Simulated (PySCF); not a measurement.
PySCF input (M06-L/def2-TZVPD):

```python
from pyscf import gto, scf, dft

mol = gto.M(
    atom='''
    C    -0.09071946    0.00000000    0.00000000
    H     0.27215839    0.00000000   -1.03552753
    H     0.27215839    0.00000000    1.03552753
    ''',
    basis='def2-tzvpd',
    charge=1,
    spin=1,
    verbose=4,
)

mf = dft.UKS(mol, xc='m06l').density_fit(auxbasis='def2-universal-jkfit')
mf.grids.level = 4
mf.conv_tol = 1e-9
mf.max_cycle = 100
mf.max_memory = 1500
mf.kernel()
if not mf.converged:
    mf = mf.newton()
    mf.kernel(mf.make_rdm1())
for _ in range(2):
    mo, _, stable, _ = mf.stability(return_status=True)
    if stable:
        break
    mf.kernel(mf.make_rdm1(mo, mf.mo_occ))
mf.analyze()
```

Output:

```
PySCF version 2.14.0

[INPUT] verbose = 4
[INPUT] num. atoms = 3
[INPUT] num. electrons = 7
[INPUT] charge = 1
[INPUT] spin (= nelec alpha-beta = 2S) = 1
[INPUT] symmetry False subgroup None
[INPUT] Mole.unit = angstrom
[INPUT] Symbol           X                Y                Z      unit          X                Y                Z       unit  Magmom
[INPUT]  1 C     -0.090719460000   0.000000000000   0.000000000000 AA   -0.171434933568   0.000000000000   0.000000000000 Bohr   0.0
[INPUT]  2 H      0.272158390000   0.000000000000  -1.035527530000 AA    0.514304819603   0.000000000000  -1.956863426147 Bohr   0.0
[INPUT]  3 H      0.272158390000   0.000000000000   1.035527530000 AA    0.514304819603   0.000000000000   1.956863426147 Bohr   0.0

nuclear repulsion = 6.04272528608346
number of shells = 23
number of NR pGTOs = 74
number of NR cGTOs = 55
basis = def2-tzvpd
ecp = {}

******** <class 'pyscf.df.df_jk.DFUKS'> ********
method = DFUKS
initial guess = minao
damping factor = 0
level_shift factor = 0
DIIS = <class 'pyscf.scf.diis.CDIIS'>
diis_start_cycle = 1
diis_space = 8
diis_damp = 0
SCF conv_tol = 1e-09
SCF conv_tol_grad = None
SCF max_cycles = 100
direct_scf = False
number electrons alpha = 4  beta = 3
XC library pyscf.dft.libxc version 7.1.2
    S. Lehtola, C. Steigemann, M. J. T. Oliveira, and M. A. L. Marques,  SoftwareX 7, 1–5 (2018)
XC functionals = m06l
    Y. Zhao and D. G. Truhlar,  J. Chem. Phys. 125, 194101 (2006)
    Y. Zhao and D. G. Truhlar,  J. Chem. Phys. 125, 194101 (2006)
    Y. Zhao and D. G. Truhlar,  Theor. Chem. Acc. 120, 215 (2008)
radial grids:
    Treutler-Ahlrichs [JCP 102, 346 (1995); DOI:10.1063/1.469408] (M4) radial grids

becke partition: Becke, JCP 88, 2547 (1988); DOI:10.1063/1.454033
pruning grids: <function nwchem_prune>
grids dens level: 4
symmetrized grids: False
atomic radii adjust function: <function treutler_atomic_radii_adjust>
small_rho_cutoff = 0
Set gradient conv threshold to 3.16228e-05
tot grids = 60024
init E= -39.009261702186
  alpha nocc = 4  HOMO = -0.216267605018942  LUMO = -0.190684757376452
  beta  nocc = 3  HOMO = -0.456267945377384  LUMO = -0.216267605018935

WARN: HOMO -0.216267605018942 >= LUMO -0.216267605018935

cycle= 1 E= -38.7385765271708  delta_E= 0.271  |g|= 0.228  |ddm|= 0.772
  alpha nocc = 4  HOMO = -0.702334850469033  LUMO = -0.549800485409339
[...]
  beta  nocc = 3  HOMO = -0.785731992382122  LUMO = -0.489880594718745
  HOMO = -0.624435298881  LUMO = -0.489880594719  gap/eV = 3.66142
Extra cycle  E= -38.7779176029194  delta_E= -7.77e-12  |g|= 1.45e-06  |ddm|= 1.71e-05
converged SCF energy = -38.7779176029194  <S^2> = 0.75313825  2S+1 = 2.0031358
uhf_internal: lowest eigs of H = [0.0566815  0.35089503 0.44616805]
<class 'pyscf.df.df_jk.DFUKS'> wavefunction is stable in the internal stability analysis
**** SCF Summaries ****
Total Energy =                         -38.777917602919437
Nuclear Repulsion Energy =               6.042725286083462
One-electron Energy =                  -60.537055144439854
Two-electron Energy =                   15.716412255436953
Two-electron Coulomb Energy =           21.474422801451080
DFT Exchange-Correlation Energy =       -5.758010546014126
HOMO-LUMO gap [eV] =                     3.661419995772022
**** MO energy ****
                             alpha | beta                alpha | beta
MO #1   energy= -10.5645530350195  | -10.5461012392407  occ= 1 | 1
MO #2   energy= -1.01295038883625  | -0.957985325670208 occ= 1 | 1
MO #3   energy= -0.802151745419941 | -0.785731992382122 occ= 1 | 1
MO #4   energy= -0.62443529888122  | -0.489880594718745 occ= 1 | 0
MO #5   energy= -0.527305605004678 | -0.445452952915669 occ= 0 | 0
MO #6   energy= -0.243163999892101 | -0.205763195574342 occ= 0 | 0
MO #7   energy= -0.160248542600675 | -0.134548331421581 occ= 0 | 0
MO #8   energy= -0.158273683502943 | -0.123227040567607 occ= 0 | 0
MO #9   energy= -0.0823801645119018 | -0.0543953828669539 occ= 0 | 0
MO #10  energy= -0.0721256045189503 | -0.0517480433437908 occ= 0 | 0
MO #11  energy= -0.0643048202008389 | -0.0497104691090627 occ= 0 | 0
MO #12  energy= -0.0596975011835984 | -0.0305096286731234 occ= 0 | 0
MO #13  energy= -0.027301168574483 | 0.0173646290920715 occ= 0 | 0
MO #14  energy= -0.0262331039283701 | 0.0175866891828777 occ= 0 | 0
MO #15  energy= -0.00039428979713918 | 0.0374672357429703 occ= 0 | 0
MO #16  energy= 0.0317927926577646 | 0.0768908429129382 occ= 0 | 0
MO #17  energy= 0.0927541714504424 | 0.117715629146471  occ= 0 | 0
MO #18  energy= 0.0951401667291801 | 0.137313621500632  occ= 0 | 0
MO #19  energy= 0.129266160997112  | 0.156482388596228  occ= 0 | 0
MO #20  energy= 0.149107255335871  | 0.161549872609486  occ= 0 | 0
MO #21  energy= 0.155777553500925  | 0.183830502607155  occ= 0 | 0
MO #22  energy= 0.212508699523951  | 0.237598458708003  occ= 0 | 0
MO #23  energy= 0.273656653878461  | 0.341685869779013  occ= 0 | 0
MO #24  energy= 0.405262061239902  | 0.433024400361935  occ= 0 | 0
MO #25  energy= 0.417419985316505  | 0.449044650055036  occ= 0 | 0
MO #26  energy= 0.418524646411392  | 0.455845411553455  occ= 0 | 0
MO #27  energy= 0.459925017362352  | 0.530785343196792  occ= 0 | 0
MO #28  energy= 0.485140445975153  | 0.531720570573024  occ= 0 | 0
MO #29  energy= 0.487613198519086  | 0.541308119495683  occ= 0 | 0
MO #30  energy= 0.651578708207118  | 0.684702388781247  occ= 0 | 0
MO #31  energy= 1.03876018755848   | 1.07688221012916   occ= 0 | 0
MO #32  energy= 1.13041648238026   | 1.23508333272218   occ= 0 | 0
MO #33  energy= 1.29859897738413   | 1.32077201886998   occ= 0 | 0
MO #34  energy= 1.3524241583975    | 1.34613255419863   occ= 0 | 0
MO #35  energy= 1.41586430512385   | 1.50118167656295   occ= 0 | 0
MO #36  energy= 1.5124840174333    | 1.60733066311636   occ= 0 | 0
MO #37  energy= 1.63434125272535   | 1.71959743504453   occ= 0 | 0
MO #38  energy= 1.65077952574818   | 1.74433000783661   occ= 0 | 0
MO #39  energy= 1.93097251849939   | 2.01079560352839   occ= 0 | 0
MO #40  energy= 2.03308552148463   | 2.10263727030975   occ= 0 | 0
MO #41  energy= 2.18592857914438   | 2.31416701787604   occ= 0 | 0
MO #42  energy= 2.24609727023423   | 2.32224443382657   occ= 0 | 0
MO #43  energy= 2.32123443479693   | 2.37268204060768   occ= 0 | 0
MO #44  energy= 2.32917890585792   | 2.38006681964653   occ= 0 | 0
MO #45  energy= 2.61967423257413   | 2.60670842016907   occ= 0 | 0
MO #46  energy= 2.66382823450281   | 2.65778562859911   occ= 0 | 0
MO #47  energy= 2.66595393469596   | 2.75398544993129   occ= 0 | 0
MO #48  energy= 2.70741678963718   | 2.78408457387663   occ= 0 | 0
MO #49  energy= 2.71116398584766   | 2.78503963713126   occ= 0 | 0
MO #50  energy= 2.9520019778818    | 2.95847824131564   occ= 0 | 0
MO #51  energy= 3.12582892883725   | 3.09944344085374   occ= 0 | 0
MO #52  energy= 3.16557077291517   | 3.19747900457017   occ= 0 | 0
MO #53  energy= 3.74683869342085   | 4.2640388160063    occ= 0 | 0
MO #54  energy= 3.8488777718798    | 4.50583862895024   occ= 0 | 0
MO #55  energy= 21.5167064458465   | 21.5104699477445   occ= 0 | 0

To work with the spin densities directly, `use mulliken_meta_spin()` only printing them here.

 ** Mulliken spin pop alpha/beta on meta-lowdin orthogonal AOs **
 ** Mulliken Spin Density (per AO)  **
spin_pop of  0 C 1s       -0.00001
spin_pop of  0 C 2s        0.12061
spin_pop of  0 C 3s        0.00137
spin_pop of  0 C 4s       -0.00024
spin_pop of  0 C 5s       -0.00001
spin_pop of  0 C 6s        0.00002
spin_pop of  0 C 2px       0.89018
spin_pop of  0 C 2py       0.00000
spin_pop of  0 C 2pz       0.00462
spin_pop of  0 C 3px       0.00129
spin_pop of  0 C 3py       0.00000
spin_pop of  0 C 3pz       0.00028
spin_pop of  0 C 4px       0.00028
spin_pop of  0 C 4py      -0.00000
spin_pop of  0 C 4pz       0.00056
spin_pop of  0 C 3dxy      0.00000
spin_pop of  0 C 3dyz     -0.00000
spin_pop of  0 C 3dz^2    -0.00082
spin_pop of  0 C 3dxz     -0.00058
spin_pop of  0 C 3dx2-y2    0.00059
spin_pop of  0 C 4dxy      0.00000
spin_pop of  0 C 4dyz      0.00000
spin_pop of  0 C 4dz^2    -0.00007
spin_pop of  0 C 4dxz      0.00001
spin_pop of  0 C 4dx2-y2    0.00004
spin_pop of  0 C 5dxy     -0.00000
spin_pop of  0 C 5dyz      0.00000
spin_pop of  0 C 5dz^2     0.00004
spin_pop of  0 C 5dxz      0.00004
spin_pop of  0 C 5dx2-y2    0.00001
spin_pop of  0 C 4f-3      0.00000
spin_pop of  0 C 4f-2     -0.00000
spin_pop of  0 C 4f-1      0.00000
spin_pop of  0 C 4f+0     -0.00011
spin_pop of  0 C 4f+1      0.00022
spin_pop of  0 C 4f+2      0.00005
spin_pop of  0 C 4f+3      0.00002
spin_pop of  1 H 1s       -0.01068
spin_pop of  1 H 2s        0.00069
spin_pop of  1 H 3s        0.00017
spin_pop of  1 H 2px      -0.00024
spin_pop of  1 H 2py       0.00000
spin_pop of  1 H 2pz       0.00009
spin_pop of  1 H 3px       0.00068
```
